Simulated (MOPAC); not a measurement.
Job for MOPAC: PM3 on CH4S (SMILES CS).

```
PM3 1SCF PRECISE CHARGE=0 THREADS=1
CH4S

C     -0.26576626 1    -1.21370703 1     3.68027250 1
S     -0.31561008 1     0.57880717 1     4.01148720 1
H      0.14229970 1    -1.75577546 1     4.53013622 1
H     -1.29934160 1    -1.52080369 1     3.52988093 1
H      0.30142552 1    -1.42658005 1     2.77662312 1
H      1.00394305 1     0.75245460 1     4.19220349 1
```

It printed:

```
*******************************************************************************
 **                                                                           **
 **                              MOPAC v23.2.5                                **
 **                                                                           **
 *******************************************************************************
 ** MOPAC's Digital Object Identifier: https://doi.org/10.5281/zenodo.6511958 **
 **                                                                           **
 ** Please cite the open-source release paper for use of this MOPAC version:  **
 ** J. E. Moussa and J. J. P. Stewart (2026)                                  **
 ** MOPAC: An open-source semiempirical molecular orbital program             **
 ** J. Open Source Softw., 11(119), 8025, https://doi.org/10.21105/joss.08025 **
 *******************************************************************************

                              PM3 CALCULATION RESULTS

 *******************************************************************************
 *  PM3        - The PM3 Hamiltonian to be used
 *
 *
 *
 *                 CHARGE ON SYSTEM = 0
 *
 *
 *
 *  PRECISE    - TIGHTER CRITERIA TO BE USED
 *  1SCF       - DO 1 SCF AND THEN STOP
 *  THREADS=1  - MULTI-THREADING NOT USED
 *  T=         - A TIME OF 172800.0 SECONDS REQUESTED
 *  DUMP=N     - RESTART FILE WRITTEN EVERY 7200.0 SECONDS REQUESTED
 *******************************************************************************
PM3 1SCF PRECISE CHARGE=0 THREADS=1
 CH4S

   ATOM   CHEMICAL          X               Y               Z
  NUMBER   SYMBOL      (ANGSTROMS)     (ANGSTROMS)     (ANGSTROMS)

     1       C         -0.26576626  *  -1.21370703  *   3.68027250  *
     2       S         -0.31561008  *   0.57880717  *   4.01148720  *
     3       H          0.14229970  *  -1.75577546  *   4.53013622  *
     4       H         -1.29934160  *  -1.52080369  *   3.52988093  *
     5       H          0.30142552  *  -1.42658005  *   2.77662312  *
     6       H          1.00394305  *   0.75245460  *   4.19220349  *



          CARTESIAN COORDINATES

    NO.       ATOM           X           Y           Z

     1         C         -0.2658     -1.2137      3.6803
     2         S         -0.3156      0.5788      4.0115
     3         H          0.1423     -1.7558      4.5301
     4         H         -1.2993     -1.5208      3.5299
     5         H          0.3014     -1.4266      2.7766
     6         H          1.0039      0.7525      4.1922

  H: (PM3): J. J. P. STEWART, J. COMP. CHEM. 10, 209 (1989).
  C: (PM3): J. J. P. STEWART, J. COMP. CHEM. 10, 209 (1989).
  S: (PM3): J. J. P. STEWART, J. COMP. CHEM. 10, 209 (1989).

           Empirical Formula: C H4 S  =     6 atoms



      MOLECULAR POINT GROUP   :   Cs


      RHF CALCULATION, NO. OF DOUBLY OCCUPIED LEVELS = 7


 -------------------------------------------------------------------------------
 PM3 1SCF PRECISE CHARGE=0 THREADS=1
 CH4S



     1SCF WAS SPECIFIED, SO BFGS WAS NOT USED
     SCF FIELD WAS ACHIEVED


                              PM3 CALCULATION
                                                       MOPAC v23.2.5 Linux




          FINAL HEAT OF FORMATION =         -4.91763 KCAL/MOL =     -20.57538 KJ/MOL


          COSMO AREA              =         82.18 SQUARE ANGSTROMS
          COSMO VOLUME            =         65.64 CUBIC ANGSTROMS

          IONIZATION POTENTIAL    =          9.245178 EV
          HOMO LUMO ENERGIES (EV) =         -9.245  0.398
          NO. OF FILLED LEVELS    =          7
          MOLECULAR WEIGHT        =         48.1026         POINT GROUP:  Cs

          MOLECULAR DIMENSIONS (Angstroms)

            Atom       Atom       Distance
            H     6    H     4     3.30326
            S     2    H     3     2.12806
            H     5    H     3     1.62096


          SCF CALCULATIONS        =          1





   ATOM   CHEMICAL          X               Y               Z
  NUMBER   SYMBOL      (ANGSTROMS)     (ANGSTROMS)     (ANGSTROMS)

     1       C         -0.26576626  *  -1.21370703  *   3.68027250  *
     2       S         -0.31561008  *   0.57880717  *   4.01148720  *
     3       H          0.14229970  *  -1.75577546  *   4.53013622  *
     4       H         -1.29934160  *  -1.52080369  *   3.52988093  *
     5       H          0.30142552  *  -1.42658005  *   2.77662312  *
     6       H          1.00394305  *   0.75245460  *   4.19220349  *

                             CARTESIAN COORDINATES

   1    C       -0.265766260    -1.213707030     3.680272500
   2    S       -0.315610080     0.578807170     4.011487200
   3    H        0.142299700    -1.755775460     4.530136220
   4    H       -1.299341600    -1.520803690     3.529880930
   5    H        0.301425520    -1.426580050     2.776623120
   6    H        1.003943050     0.752454600     4.192203490


           Empirical Formula: C H4 S  =     6 atoms



      MOLECULAR POINT GROUP   :   Cs


                  EIGENVALUES
 -32.30335 -23.32949 -15.77906 -15.06182 -13.69985 -11.72797  -9.24518   0.39767
   1.15443   3.60808   3.71757   3.72725


              NET ATOMIC CHARGES AND DIPOLE CONTRIBUTIONS

  ATOM NO.   TYPE          CHARGE      No. of ELECS.   s-Pop       p-Pop
    1          C          -0.182300        4.1823     1.14407     3.03822
    2          S          -0.030204        6.0302     1.89763     4.13258
    3          H           0.064352        0.9356     0.93565
    4          H           0.081210        0.9188     0.91879
    5          H           0.064739        0.9353     0.93526
    6          H           0.002203        0.9978     0.99780
 DIPOLE           X         Y         Z       TOTAL
 POINT-CHG.    -0.080    -0.593    -0.120     0.610
 HYBRID         1.326    -0.953    -0.029     1.633
 SUM            1.246    -1.546    -0.149     1.991


          ATOMIC ORBITAL ELECTRON POPULATIONS

     Atom    s        px        py        pz
    1  C   1.14407   1.06038   0.94167   1.03617
    2  S   1.89763   1.09447   1.08967   1.94843
    3  H   0.93565
    4  H   0.91879
    5  H   0.93526
    6  H   0.99780

 **********************
 *                    *
 * JOB ENDED NORMALLY *
 *                    *
 **********************




 == MOPAC DONE ==
```

The run finished.

Cost: around 0.020 core-seconds (rough).
